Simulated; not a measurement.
## Ladder of methods for the work function of the (110) face of bcc Mo

Reference value: 4.95 eV (measured, temperature not stated; as tabulated in Tran et al. (2019), arXiv:1902.07811).

### Question
Which of these levels comes closest to the reference?
(A) LDA
(B) PBEsol
(C) PBE

### Answer
A, LDA

| level (code) | value (eV) | difference (eV) |
|---|---|---|
| LDA | 4.86 | -0.090 |
| PBE | 4.54 | -0.41 |
| PBEsol | 4.67 | -0.28 |

The best agreement in this table is that of LDA (-0.090 eV). PBE (-0.41 eV) misses by most. Within 0.3 eV: LDA, PBEsol.

Computed faces are unreconstructed. Each level is taken at its own relaxed cell. The program's density-functional and Hartree–Fock values are scalar-relativistic unless marked +SOC, with PAW data made under PBE.

Differences are worked out from the printed values.
